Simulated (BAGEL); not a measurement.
**HF/def2-SVP run of C2H5N (N-methylmethanimine)**

Wanted: a single-point energy of C2H5N (N-methylmethanimine). 

Program for the calculation: BAGEL 1.2.2.

3 further runs of the same task are left out: 3 set aside as unsound or not needed.

## (1) The system as given

The species is C2H5N (8 atoms), meant as a singlet with charge 0. SMILES: `C=NC`. The coordinates come from a PBE0-D4/def2-TZVP relaxation.

Bond lengths: C1–N2 1.257 Å, N2–C3 1.439 Å, C1–H4 1.100 Å, C1–H5 1.090 Å, C3–H6 1.100 Å, C3–H7 1.093 Å, C3–H8 1.093 Å. Angles: C1–N2–C3 117.9°, N2–C1–H4 123.2°, N2–C1–H5 119.4°, N2–C3–H6 113.7°, N2–C3–H7 109.0°, N2–C3–H8 109.1°, H4–C1–H5 117.3°, H6–C3–H7 109.1°, H6–C3–H8 109.1°, H7–C3–H8 106.7°.

## (2) The energy at HF/def2-SVP

The input, job.json:

```json
{ "bagel": [

{
  "title": "molecule",
  "basis": "svp",
  "df_basis": "qzvpp-jkfit",
  "angstrom": "true",
  "geometry": [
    { "atom": "C", "xyz": [      -0.710300,       0.748600,      -0.789300 ] },
    { "atom": "N", "xyz": [       0.446000,       0.313400,      -0.558400 ] },
    { "atom": "C", "xyz": [       0.623700,      -0.564000,       0.568100 ] },
    { "atom": "H", "xyz": [      -1.585200,       0.492200,      -0.173900 ] },
    { "atom": "H", "xyz": [      -0.872600,       1.413800,      -1.636900 ] },
    { "atom": "H", "xyz": [      -0.302900,      -0.759200,       1.127700 ] },
    { "atom": "H", "xyz": [       1.036200,      -1.514100,       0.218000 ] },
    { "atom": "H", "xyz": [       1.365100,      -0.130600,       1.244700 ] }
  ]
},

{
  "title": "hf",
  "df": "false"
},

{
  "title": "print",
  "file": "orbitals.molden",
  "orbitals": "true"
}

]}
```

Run with:

```bash
$ BAGEL_NUM_THREADS=1 BAGEL job.json > job.out
```

Q: Predict the results. Wanted: total energy; dipole moment; HOMO energy; LUMO energy; HOMO–LUMO gap.

Computed results:

Level: HF/def2-SVP.

| quantity | value |
| --- | --- |
| total energy | -132.96302 Eh |
| dipole moment | 1.74 D |
| HOMO energy | -11.05 eV |
| LUMO energy | 4.40 eV |
| HOMO–LUMO gap | 15.45 eV |

The measured dipole moment is 1.53 D (NIST CCCBDB); the computed value is 0.21 D (13 %) too high.

**Sources of the measured values.**

NIST CCCBDB quotes, for the gas: dipole moment 1.53 D.

The BAGEL run behind this (8 atoms in its input) took 2.4 s (wall time) on one thread of Arm Neoverse V2. The host was shared, so the time is rough.
